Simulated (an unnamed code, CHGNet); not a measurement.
1T (CdI2-type) SnS2: properties by level of theory

Reference values: lattice constant a 3.646 Å (measured, room temperature, not corrected to a static lattice, our sources range from 3.640 to 3.650; as tabulated in Lima et al. (2018), arXiv:1803.05430); lattice parameter c 5.893 Å (measured, room temperature, no zero-point or thermal correction; as tabulated in Lima et al. (2018), arXiv:1803.05430).

| level (code) | equilibrium lattice constant a (Å) | lattice parameter c (Å) |
|---|---|---|
| CHGNet 0.3.0 | (withheld) | (withheld) |
| PBE+SOC (unnamed code) | (withheld) | 6.983 |
| RPBE (unnamed code) | (withheld) | 7.819 |
| PBE-D3(BJ) (unnamed code) | (withheld) | (withheld) |
| PBEsol-D3(BJ) (unnamed code) | (withheld) | 5.574 |

Complete the blanks.


- CHGNet 0.3.0, equilibrium lattice constant a (Å): 3.727
- CHGNet 0.3.0, lattice parameter c (Å): 6.331
- PBE+SOC (unnamed code), equilibrium lattice constant a (Å): 3.702
- RPBE (unnamed code), equilibrium lattice constant a (Å): 3.739
- PBE-D3(BJ) (unnamed code), equilibrium lattice constant a (Å): 3.669
- PBE-D3(BJ) (unnamed code), lattice parameter c (Å): 5.808
- PBEsol-D3(BJ) (unnamed code), equilibrium lattice constant a (Å): 3.626

Differences from the reference values (errors of the level alone only where the reference is corrected to a static lattice):

```
level          lattice constant a (%)  lattice parameter c (%)
-------------  ----------------------  -----------------------
CHGNet 0.3.0                    +2.22                    +7.43
PBE+SOC                         +1.54                    +18.5
RPBE                            +2.55                      +33
PBE-D3(BJ)                      +0.63                    -1.44
PBEsol-D3(BJ)                   -0.55                    -5.41
```

Nearest: lattice constant a, not ranked (reference at room or unstated temperature); lattice parameter c, not ranked (reference at room or unstated temperature).

Machine-learned potentials (CHGNet 0.3.0) are trained on DFT data: a solid inside that data is no test of them.

Caveats: for a layered or molecular solid the relaxed cell lies over 5 % above the published volume, where the minimum can be shallow (CHGNet 0.3.0, PBE+SOC, RPBE); the cell comes from a level without a dispersion term, which matters for the spacing of layers, chains or molecules (PBE+SOC, RPBE, and CHGNet 0.3.0 through its PBE and PBE+U training data). The unnamed code's density-functional and Hartree–Fock values are scalar-relativistic unless marked +SOC, with PAW data made under PBE.

Differences are worked out from the printed values.

Computed values are for the static lattice.
